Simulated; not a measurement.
KI (rock salt, Fm-3m), PBE (plane waves, PAW), all energies at zero smearing, with the estimated change up to a 700 eV cutoff added, with one set of potentials and settings (totals compare only within such a set). Cell of 2 atoms (1 K, 1 I): -9053.699 eV.

```csv
element,reference phase,E (eV/atom)
K,"Im-3m, 1 atoms in the cell",-1537.7858
I,"Cmce, 4 atoms in the cell",-7512.9095
```

Formation energy per atom, worked out: (-9053.699 − 1×(-1537.7858) − 1×(-7512.9095))/2 = -1.502 eV/atom (-145 kJ per mol of atoms), at 0 K, without zero-point energy or fitted corrections.

Measured, for comparison: ΔH_f (eV/atom) -1.70 [room temperature; 298 K; as given in Amanda Wang, Ryan Kingsbury, Matthew McDermott et al., Scientific Reports (2021), doi:10.1038/s41598-021-94550-5] against -1.50. The calculation is for a static lattice.

The PBE relaxation kept the symmetry of its start. The references are the lowest solids computed at this level, not always the standard phases. Scalar-relativistic: spin–orbit coupling is off unless named, which matters more the heavier the elements.

Potentials: the later of the program's two PAW sets.
